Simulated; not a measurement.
# H3O (doublet): one geometry, many settings at distance O1–H3 along a hydrogen transfer = 1.439 Å

Aim: run H3O (doublet) at one geometry under a spread of methods and options, and see what each costs and gives.

The runs use an electronic-structure code, Gaussian basis; the settings change from run to run.

4 further runs of the same task are left out: 4 that didn't finish.

### 1 What is computed

The geometry derives from fragments relaxed apart (PBE0/def2-TZVP) and kept rigid, so it is no stationary point. A hydrogen atom is moved between rigid fragments.

4 atoms, charge 0, spin multiplicity 2.

Atoms are counted from 1 here; the program's logs count them from 0.

Bond lengths: O1–H2 0.960 Å, H3–H4 0.745 Å.

### 2 CCSDT(Q)/STO-3G

in.yaml

```yaml
crystal:
  periodic: [false, false, false]
  atoms:
    - {symbol: O, position_ang: [-0.178754, -0.049094, 0.000000]}
    - {symbol: H, position_ang: [-0.428064, 0.877481, 0.000000]}
    - {symbol: H, position_ang: [1.260246, -0.049094, 0.000000]}
    - {symbol: H, position_ang: [2.005246, -0.049094, 0.000000]}
basis:
  gaussian: {orbitals: STO-3G}
magnetization: {spin_polarized: true, initial_magnetization: 1}
hamiltonian: {xc: {name: r2SCAN}, pseudopotentials: {relativity: scalar}}
correlation: {method: ccsdt_q, electrons: outside_noble_gas}
scf: {lower_state_search: off}
```

Command:

```
$ dft run in.yaml --threads 1 --pin off --events-out ev --progress --plain --max-ram 2393MiB
```

What it wrote (excerpt; [...] marks lines left out):

```text
Functional definition: r2SCAN
  name "r2SCAN"
  cite "Furness, Kaplan, Ning, Perdew & Sun, J. Phys. Chem. Lett. 11, 8208 (2020) doi:10.1021/acs.jpclett.0c02405"
  cite "Furness, Kaplan, Ning, Perdew & Sun, J. Phys. Chem. Lett. 11, 9248 (2020) doi:10.1021/acs.jpclett.0c03077"
  parent r2scan
[...]
107 factors; integrals over basis functions are off by at most 3.4e-8 eV
[...]
mean field -2063.41310952 eV, -75.8290331432 hartree, gradient 9.4e-6 eV, S^2 0.753092; 0 other end points of the search recorded, 0 dependent functions left out
1 core orbitals not correlated: weight in the atoms' cores, before any rotation towards them, 1.000 or more for the frozen orbitals, at most 0.000 for the correlated occupied ones
reference -2054.15355217 eV, -75.4887506871 hartree; 5, 4 occupied and 2, 3 virtual orbitals, 107 factors
second order -0.90345715 eV of doubles, -0.13008885 eV of singles
cycle   1  -1.31637059 eV  change   -2.8e-1 eV  update   4.0e-2
[...]
cycle  12  -1.47698738 eV  change    1.1e-7 eV  update   5.1e-7
perturbative correction -0.00018380 eV, -0.0000067547 hartree
Total energy: -2055.63072335 eV, -75.5430357267 hartree
Relativity: scalar
Checks for a lower state left out: stability, starts, cluster_reference, orbital_swaps, neighbouring_geometries, increment
```

Run time: 0.96 s. Hardware: 1 thread of Arm Neoverse V1, shared host.

From the report: ⟨S²⟩ of the determinant 0.753 (pure doublet: 0.75); correlation -1.4772 eV; T1 0.021; largest double amplitude 0.06. The orbitals are Kohn-Sham ones, so correlation energy and T1 don't compare with those on Hartree-Fock orbitals.

### 3 CASSCF(5,6)/6-31G

in.yaml

```yaml
crystal:
  periodic: [false, false, false]
  atoms:
    - {symbol: O, position_ang: [-0.178754, -0.049094, 0.000000]}
    - {symbol: H, position_ang: [-0.428064, 0.877481, 0.000000]}
    - {symbol: H, position_ang: [1.260246, -0.049094, 0.000000]}
    - {symbol: H, position_ang: [2.005246, -0.049094, 0.000000]}
basis:
  gaussian: {orbitals: 6-31G, fitting: {mean_field: def2-universal-jkfit}}
magnetization: {spin_polarized: false, initial_magnetization: 1}
correlation: {active_space: {window: {electrons: 5, orbitals: 6}}}
accuracy: high
output: {forces: true}
```

Same command.

What it wrote (excerpt; [...] marks lines left out):

```text
Functional definition: HF
  name "HF"
  cite "Fock, Z. Phys. 61, 126 (1930) doi:10.1007/BF01340294"
  parent pbe
[...]
131 factors; integrals over basis functions are off by at most 4.3e-2 eV
[...]
mean field -2080.58899440 eV, -76.4602352702 hartree, gradient 1.4e-8 eV, S^2 0.750000; 6 other end points of the search recorded, 0 dependent functions left out
reference -2080.58899440 eV, -76.4602352702 hartree; 6, 5 occupied and 9, 10 virtual orbitals, 131 factors
state -2082.27251211 eV, -76.5221034049 hartree
[...]
Total energy: -2082.27251211 eV, -76.5221034049 hartree
Atom 0 at    -0.178754    -0.049094     0.000000 Å, force    -2.066089    -1.665874    -0.000000 eV/Å
Atom 1 at    -0.428064     0.877481     0.000000 Å, force    -0.430238     1.730382     0.000000 eV/Å
Atom 2 at     1.260246    -0.049094     0.000000 Å, force     2.166622    -0.233074     0.000000 eV/Å
Atom 3 at     2.005246    -0.049094     0.000000 Å, force     0.329705     0.168566    -0.000000 eV/Å
Dipole moment:    -0.133660     0.406860    -0.000000 e Å
```

It took 1.7 s on 1 thread of Arm Neoverse V1, shared host.

From the report: 300 determinants; active occupations 1.98, 1.97, 0.99, 0.03, 0.01, 0.01.

### 4 CISD/def2-SVPD

in.yaml: that of step 3 with these lines changed.

```diff
@@ -8,6 +8,5 @@
 basis:
-  gaussian: {orbitals: 6-31G, fitting: {mean_field: def2-universal-jkfit}}
+  gaussian: {orbitals: def2-SVPD}
 magnetization: {spin_polarized: false, initial_magnetization: 1}
-correlation: {active_space: {window: {electrons: 5, orbitals: 6}}}
-accuracy: high
+correlation: {active_space: {ras: {orbitals: [4, 1, 41], electrons: 9, max_holes: 2, max_particles: 2}, fixed_orbitals: true}}
 output: {forces: true}
```

Launched as before.

What it wrote (excerpt; [...] marks lines left out):

```text
Functional definition: HF
  name "HF"
  cite "Fock, Z. Phys. 61, 126 (1930) doi:10.1007/BF01340294"
  parent pbe
[...]
458 factors; integrals over basis functions are off by at most 1.2e-3 eV
[...]
mean field -2079.75927278 eV, -76.4297435631 hartree, gradient 4.3e-6 eV, S^2 0.750000; 6 other end points of the search recorded, 0 dependent functions left out
reference -2079.75927278 eV, -76.4297435631 hartree; 6, 5 occupied and 41, 42 virtual orbitals, 458 factors
state -2085.63744654 eV, -76.6457624647 hartree
[...]
Total energy: -2085.63744654 eV, -76.6457624647 hartree
Atom 0 at    -0.178754    -0.049094     0.000000 Å, force    -1.201606    -0.804512     0.000000 eV/Å
Atom 1 at    -0.428064     0.877481     0.000000 Å, force     0.066164     0.722354     0.000000 eV/Å
Atom 2 at     1.260246    -0.049094     0.000000 Å, force    -0.448518    -0.083169     0.000000 eV/Å
Atom 3 at     2.005246    -0.049094     0.000000 Å, force     1.583960     0.165327    -0.000000 eV/Å
Dipole moment:    -0.042718     0.312453     0.000000 e Å
```

It took 3.9 s on 1 thread of Arm Neoverse V1, shared host.

From the report: 37,027 determinants.

### 5 CASSCF(1,8)/6-31G

in.yaml: that of step 4 with these lines changed.

```diff
@@ -8,5 +8,6 @@
 basis:
-  gaussian: {orbitals: def2-SVPD}
+  gaussian: {orbitals: 6-31G}
 magnetization: {spin_polarized: false, initial_magnetization: 1}
-correlation: {active_space: {ras: {orbitals: [4, 1, 41], electrons: 9, max_holes: 2, max_particles: 2}, fixed_orbitals: true}}
+hamiltonian: {pseudopotentials: {relativity: scalar}}
+correlation: {active_space: {window: {electrons: 1, orbitals: 8}}}
 output: {forces: true}
```

The command is unchanged.

What it wrote (excerpt; [...] marks lines left out):

```text
Functional definition: HF
  name "HF"
  cite "Fock, Z. Phys. 61, 126 (1930) doi:10.1007/BF01340294"
  parent pbe
[...]
171 factors; integrals over basis functions are off by at most 1.2e-3 eV
[...]
mean field -2081.92248168 eV, -76.5092400239 hartree, gradient 3.0e-6 eV, S^2 0.750000; 6 other end points of the search recorded, 0 dependent functions left out
reference -2081.92248168 eV, -76.5092400239 hartree; 6, 5 occupied and 9, 10 virtual orbitals, 171 factors
state -2081.92248168 eV, -76.5092400239 hartree
[...]
Total energy: -2081.92248168 eV, -76.5092400239 hartree
Relativity: scalar
Atom 0 at    -0.178754    -0.049094     0.000000 Å, force    -2.383329    -0.331635     0.000000 eV/Å
Atom 1 at    -0.428064     0.877481     0.000000 Å, force    -0.089723     0.411179    -0.000000 eV/Å
Atom 2 at     1.260246    -0.049094     0.000000 Å, force     2.160903    -0.259193    -0.000000 eV/Å
Atom 3 at     2.005246    -0.049094     0.000000 Å, force     0.312149     0.179650     0.000000 eV/Å
Dipole moment:    -0.136789     0.426687     0.000000 e Å
```

It took 0.3 s on 1 thread of Arm Neoverse V1, shared host.

From the report: 8 determinants; active occupations 1.00, 0.00, 0.00, 0.00, 0.00, 0.00, 0.00, 0.00. With so small a space the active step adds no correlation: the energy is the mean field's.

### 6 CCSD on UHF/6-31G

in.yaml

```yaml
crystal:
  periodic: [false, false, false]
  atoms:
    - {symbol: O, position_ang: [-0.178754, -0.049094, 0.000000]}
    - {symbol: H, position_ang: [-0.428064, 0.877481, 0.000000]}
    - {symbol: H, position_ang: [1.260246, -0.049094, 0.000000]}
    - {symbol: H, position_ang: [2.005246, -0.049094, 0.000000]}
basis:
  gaussian: {orbitals: 6-31G}
magnetization: {spin_polarized: true, initial_magnetization: 1}
correlation: {method: ccsd, electrons: all}
scf: {lower_state_search: light}
```

The command is unchanged.

What it wrote (excerpt; [...] marks lines left out):

```text
Functional definition: HF
  name "HF"
  cite "Fock, Z. Phys. 61, 126 (1930) doi:10.1007/BF01340294"
  parent pbe
[...]
171 factors; integrals over basis functions are off by at most 1.2e-3 eV
[...]
mean field -2080.69227347 eV, -76.4640307063 hartree, gradient 9.5e-7 eV, S^2 0.763960; 6 other end points of the search recorded, 0 dependent functions left out
determinant -2080.69227347 eV, -76.4640307063 hartree, with singles and doubles -2084.20003429 eV, -76.5929385385 hartree
determinant -2080.24783872 eV, -76.4476980305 hartree, with singles and doubles -2083.56969078 eV, -76.5697738419 hartree
reference -2080.69227347 eV, -76.4640307063 hartree; 6, 5 occupied and 9, 10 virtual orbitals, 171 factors
second order -3.04221929 eV of doubles, -0.00000000 eV of singles
cycle   1  -3.50777051 eV  change   -9.7e-6 eV  update   7.6e-4
[...]
cycle   7  -3.50802324 eV  change   -8.3e-7 eV  update   4.0e-6
Total energy: -2084.20029671 eV, -76.5929481825 hartree
```

Wall time 0.33 s (1 thread of Arm Neoverse V1, shared host).

From the report: ⟨S²⟩ of the determinant 0.764 (pure doublet: 0.75); correlation -3.5080 eV; T1 0.016; largest double amplitude 0.05.

### 7 CASCI(3,9)/6-31G

in.yaml: that of step 6 with these lines changed.

```diff
@@ -9,4 +9,4 @@
   gaussian: {orbitals: 6-31G}
-magnetization: {spin_polarized: true, initial_magnetization: 1}
-correlation: {method: ccsd, electrons: all}
-scf: {lower_state_search: light}
+magnetization: {spin_polarized: false, initial_magnetization: 1}
+correlation: {active_space: {window: {electrons: 3, orbitals: 9}, fixed_orbitals: true}}
+accuracy: high
```

Same command.

What it wrote:

```text
Functional definition: HF
  name "HF"
  cite "Fock, Z. Phys. 61, 126 (1930) doi:10.1007/BF01340294"
  parent pbe
  exchange = exact_x
  correlation = 0
281 factors; integrals over basis functions are off by at most 5.9e-9 eV
mean field evaluation 1: about -2078.1726 eV, gradient 2.2e1 eV
mean field evaluation 2: about -2078.1729 eV, gradient 2.2e1 eV
mean field evaluation 4: about -2080.3941 eV, gradient 3.5e0 eV
mean field evaluation 8: about -2080.5895 eV, gradient 4.0e-3 eV
mean field evaluation 16: about -2080.1157 eV, gradient 4.3e0 eV
mean field evaluation 32: about -2080.5832 eV, gradient 1.8e-1 eV
mean field -2080.58949714 eV, -76.4602537458 hartree, gradient 1.2e-8 eV, S^2 0.750000; 6 other end points of the search recorded, 0 dependent functions left out
reference -2080.58949714 eV, -76.4602537458 hartree; 6, 5 occupied and 9, 10 virtual orbitals, 281 factors
state -2081.09894949 eV, -76.4789757743 hartree
Total energy: -2081.09894949 eV, -76.4789757743 hartree
```

Run time: 0.12 s. Hardware: 1 thread of Arm Neoverse V1, shared host.

From the report: 182 determinants; active occupations 1.99, 1.00, 0.01, 0.00, 0.00, 0.00, 0.00, 0.00, 0.00.

### 8 CCSD(T) on UHF/cc-pVDZ

in.yaml

```yaml
crystal:
  periodic: [false, false, false]
  atoms:
    - {symbol: O, position_ang: [-0.178754, -0.049094, 0.000000]}
    - {symbol: H, position_ang: [-0.428064, 0.877481, 0.000000]}
    - {symbol: H, position_ang: [1.260246, -0.049094, 0.000000]}
    - {symbol: H, position_ang: [2.005246, -0.049094, 0.000000]}
basis:
  gaussian: {orbitals: cc-pVDZ, fitting: {mean_field: def2-universal-jkfit}}
magnetization: {spin_polarized: true, initial_magnetization: 1}
correlation: {method: ccsd_t, electrons: all}
scf: {lower_state_search: light}
```

Launched as before.

What it wrote (excerpt; [...] marks lines left out):

```text
Functional definition: HF
  name "HF"
  cite "Fock, Z. Phys. 61, 126 (1930) doi:10.1007/BF01340294"
  parent pbe
[...]
131 factors; integrals over basis functions are off by at most 2.7e-1 eV
[...]
mean field -2081.57858023 eV, -76.4966018790 hartree, gradient 2.9e-6 eV, S^2 0.764765; 6 other end points of the search recorded, 0 dependent functions left out
determinant -2081.57858023 eV, -76.4966018790 hartree, with singles and doubles -2087.29566476 eV, -76.7067008601 hartree
determinant -2081.16171677 eV, -76.4812824294 hartree, with singles and doubles -2086.74029623 eV, -76.6862914431 hartree
reference -2081.57858023 eV, -76.4966018790 hartree; 6, 5 occupied and 23, 24 virtual orbitals, 131 factors
second order -5.10028801 eV of doubles, -0.00000000 eV of singles
cycle   1  -5.71702974 eV  change    5.5e-5 eV  update   7.6e-4
[...]
cycle   7  -5.71732902 eV  change    3.7e-6 eV  update   5.9e-6
perturbative correction -0.07587274 eV, -0.0027882717 hartree
Total energy: -2087.37178199 eV, -76.7094981167 hartree
```

Run time: 0.76 s. Hardware: 1 thread of Arm Neoverse V1, shared host.

From the report: ⟨S²⟩ of the determinant 0.765 (pure doublet: 0.75); correlation -5.7932 eV; T1 0.016; largest double amplitude 0.04.

### 9 NEVPT4(SD)(5,7)/6-31G

in.yaml

```yaml
crystal:
  periodic: [false, false, false]
  atoms:
    - {symbol: O, position_ang: [-0.178754, -0.049094, 0.000000]}
    - {symbol: H, position_ang: [-0.428064, 0.877481, 0.000000]}
    - {symbol: H, position_ang: [1.260246, -0.049094, 0.000000]}
    - {symbol: H, position_ang: [2.005246, -0.049094, 0.000000]}
basis:
  gaussian: {orbitals: 6-31G}
magnetization: {spin_polarized: false, initial_magnetization: 1}
correlation: {method: fic_nevpt4_sd, electrons: valence, active_space: {window: {electrons: 5, orbitals: 7}, states: [{multiplicity: 2, weights: [1, 1, 1, 1]}], root: 2}}
scf: {lower_state_search: light}
```

Same command.

What it wrote (excerpt; [...] marks lines left out):

```text
Functional definition: HF
  name "HF"
  cite "Fock, Z. Phys. 61, 126 (1930) doi:10.1007/BF01340294"
  parent pbe
[...]
267 factors; integrals over basis functions are off by at most 6.3e-8 eV
[...]
mean field -2080.58949712 eV, -76.4602537448 hartree, gradient 3.0e-6 eV, S^2 0.750000; 6 other end points of the search recorded, 0 dependent functions left out
reference -2080.58949712 eV, -76.4602537448 hartree; 6, 5 occupied and 9, 10 virtual orbitals, 267 factors
state -2082.11786883 eV, -76.5164203694 hartree
state -2081.71597818 eV, -76.5016511605 hartree
state -2077.39918053 eV, -76.3430117728 hartree
state -2072.70949884 eV, -76.1706691493 hartree
state -2082.11786883 eV, -76.5164203694 hartree; corrected -2084.10286776 eV, -76.5893677345 hartree
state -2081.71597818 eV, -76.5016511605 hartree; corrected -2083.51176696 eV, -76.5676451809 hartree
state -2077.39918053 eV, -76.3430117728 hartree; corrected -2079.48365160 eV, -76.4196146716 hartree
state -2072.70949884 eV, -76.1706691493 hartree; corrected -2074.86304957 eV, -76.2498106791 hartree
Total energy: -2079.48365160 eV, -76.4196146716 hartree
```

Run time: 4.4 s. Hardware: 1 thread of Arm Neoverse V1, shared host.

From the report: 365 determinants; active occupations (of the averaged states) 1.73, 1.49, 1.49, 0.26, 0.01, 0.01, 0.01.

### 10 All runs side by side

Where basis and cores are those of an earlier FCI/6-31G run (-2084.2155 eV), and the state is the same kind, the miss against it is given.

```
                                               level         correlated  functions  energy (eV)  from FCI (meV)    time
CCSDT(Q)/STO-3G (on r2SCAN orbitals, relativity set)  outside noble gas          8   -2055.6307                  0.96 s
                                   CASSCF(5,6)/6-31G                            15   -2082.2725          1943.0   1.7 s
                                      CISD/def2-SVPD            valence         47   -2085.6374                   3.9 s
                  CASSCF(1,8)/6-31G (relativity set)                            15   -2081.9225                   0.3 s
                                   CCSD on UHF/6-31G                all         15   -2084.2003                  0.33 s
                                    CASCI(3,9)/6-31G                            15   -2081.0989          3116.6  0.12 s
                              CCSD(T) on UHF/cc-pVDZ                all         29   -2087.3718                  0.76 s
NEVPT4(SD)(5,7)/6-31G (excited root 2 of an average)            valence         15   -2079.4837                   4.4 s
```

### 11 Outcome

| quantity | value |
| --- | --- |
| runs | 8 |
| quickest | CASCI(3,9)/6-31G, 0.12 s |
| slowest | NEVPT4(SD)(5,7)/6-31G (excited root 2 of an average), 4.4 s |

**Reading.** Total energies in different bases, with other cores or another treatment of relativity can't be set against each other. NEVPT4(SD)(5,7)/6-31G (excited root 2 of an average) took 37 times as long as CASCI(3,9)/6-31G; the jobs differ in more than the method. Hartree-Fock, CASSCF and CASCI lack dynamic correlation by design.
